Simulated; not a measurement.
## TiAl, first-principles data

TiAl:
```xyz
2
Lattice="2.7947 0.0000 0.0000 0.0000 2.7947 0.0000 0.0000 0.0000 4.0391" Properties=species:S:1:pos:R:3 pbc="T T T"
Al     1.3973     1.3973     2.0196
Ti     0.0000     0.0000     0.0000
```

Space group P4/mmm (No. 123), L1₀ or tetragonal B2; conventional cell a = b = 2.7947 Å, c = 4.0391 Å, α = β = γ = 90.00°.

Method: plane-wave PAW PBEsol. Structure relaxed to zero pressure with the same functional. Other levels are named where they apply.

### Cell and energy

```
Quantity                                                       Value
-----------------------------------------------------  -------------
Volume per atom                                             15.77 Å³
Density                                                   3.94 g/cm³
Formation energy from the elements (no fitted shifts)  -0.40 eV/atom
```

### Electronic structure

```
Property                                                                    Result
------------------------------------  --------------------------------------------
Electronic character                                             metallic (no gap)
Density of states at the Fermi level  0.89 states/eV per atom (mean over ±0.08 eV)
```

### Mechanics

```
Quantity                                                                                                    Value
--------------------------------------------  -------------------------------------------------------------------
Bulk modulus (Birch–Murnaghan fit)                                                                        120 GPa
Pressure derivative B′                                                                                        3.9
Elastic constants (relaxed ions, GPa)         C11 = 206, C12 = 63.2, C13 = 92.2, C33 = 176, C44 = 120, C66 = 39.4
Mechanical stability                                                       stable (all eigenvalues of C positive)
Hill bulk and shear moduli                                                                       120 and 70.6 GPa
Young's modulus                                                                                           177 GPa
Poisson's ratio                                                                                              0.25
Debye temperature from the elastic constants                                                                558 K
```

Measured values beside these (the calculation is for a static lattice, so differences also hold thermal and zero-point effects unless the basis says static lattice):

| quantity | measured | PBEsol | basis and source |
|---|---|---|---|
| c (Å) | 4.077 | 4.039 | temperature not stated; as given in Rajendra R. Zope, Y. Mishin, Physical review. B, Condensed matter (2003), arXiv:cond-mat/0306298 |
| ΔH_f (eV/atom) | -0.38 | -0.40 | temperature not stated; as given in Rajendra R. Zope, Y. Mishin, Physical review. B, Condensed matter (2003), arXiv:cond-mat/0306298 |

Symmetry was held in the PBEsol relaxation. No spin polarisation was allowed. As this level gives no gap, shear constants depend on the k-mesh and smearing (Fermi–Dirac, 0.1 eV here). Axis ratios of metals converge slowly with the k-mesh, so a and c are less sure than the volume. The references are the lowest solids computed at this level, not always the standard phases.

Potentials: the later of the program's two PAW sets.
